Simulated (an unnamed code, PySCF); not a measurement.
**Zinc-blende AlP: properties by level of theory**

Reference values: lattice constant a 5.451 Å (measured, static lattice: zero-point anharmonic expansion removed; as tabulated in Mejia-Rodriguez and Trickey (2018), arXiv:1807.09216).

| level (code) | lattice parameter a (Å) | bulk modulus (GPa) |
|---|---|---|
| LDA (unnamed code) | 5.434 | 90.0 |
| PBEsol-D3(BJ) (unnamed code) | 5.427 | 91.3 |
| B3LYP (VWN-RPA form) (unnamed code) | 5.517 | 84.3 |
| HSE06 (unnamed code) | 5.476 | 90.8 |
| PBE0 (unnamed code) | 5.473 | 91.5 |
| CCSD (PySCF) | 5.462 | 93.3 |

The unnamed code's density-functional and Hartree–Fock values are scalar-relativistic unless marked +SOC, with PAW data made under PBE.

The computed numbers hold no vibrational or temperature effects.

The unnamed code is a program for electronic structure.
